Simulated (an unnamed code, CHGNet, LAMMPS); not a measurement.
**How well does each level of theory give the cohesive energy of fcc Rh?**

Reference value: 5.78 eV/atom (measured, static lattice: zero-point vibration energy added; as tabulated in Mejia-Rodriguez and Trickey (2018), arXiv:1807.09216).

Task: What do MEAM library.meam-Rh, CHGNet 0.3.0, LDA, PBE, rVV10, r²SCAN, PBE0 give, and how far is each from the reference?

Result: 
```json
[
 {"level (code)": "MEAM library.meam-Rh (LAMMPS)", "value (eV/atom)": "5.75", "cell (Å³/atom)": "13.72", "error (eV/atom)": "-0.03"},
 {"level (code)": "CHGNet 0.3.0 (CHGNet)", "value (eV/atom)": "5.01", "cell (Å³/atom)": "14.23", "error (eV/atom)": "-0.77"},
 {"level (code)": "LDA (unnamed code)", "value (eV/atom)": "7.60", "cell (Å³/atom)": "13.22", "error (eV/atom)": "+1.82"},
 {"level (code)": "PBE (unnamed code)", "value (eV/atom)": "5.73", "cell (Å³/atom)": "14.04", "error (eV/atom)": "-0.05"},
 {"level (code)": "rVV10 (unnamed code)", "value (eV/atom)": "5.90", "cell (Å³/atom)": "14.45", "error (eV/atom)": "+0.12"},
 {"level (code)": "r²SCAN (unnamed code)", "value (eV/atom)": "5.44", "cell (Å³/atom)": "13.72", "error (eV/atom)": "-0.34"},
 {"level (code)": "PBE0 (unnamed code)", "value (eV/atom)": "4.26", "cell (Å³/atom)": "13.51", "error (eV/atom)": "-1.52"}
]
```

Leaving aside MEAM library.meam-Rh, CHGNet 0.3.0, which can be fitted to such values or carry a doubt: Of these levels PBE (-0.05 eV/atom) comes nearest. LDA (+1.82 eV/atom) lies farthest from it. Within 0.5 eV/atom: PBE, rVV10, r²SCAN. LDA's large miss is its well-known overbinding; PBE0 binds too weakly, which a free atom caught in a higher state can't explain, since that would raise the cohesive energy.

CHGNet 0.3.0: free atoms can lie outside what these potentials were trained on. CHGNet 0.3.0: the energies of CHGNet 0.3.0 hold corrections fitted to measured formation enthalpies. PBE0: the free atom's electronic state is in doubt. Each level is taken at its own relaxed cell. Cutoffs and k meshes differ between the levels. The unnamed code's density-functional and Hartree–Fock values are scalar-relativistic unless marked +SOC, with PAW data made under PBE.

Empirical potentials (MEAM library.meam-Rh) are fitted to chosen data, which need not cover the solid at hand: agreement can be built in, and what lay outside the fit can be far off. Machine-learned potentials (CHGNet 0.3.0) are trained on DFT data, which may include these solids.

Differences are worked out from the printed values.

The unnamed code is an electronic-structure program.
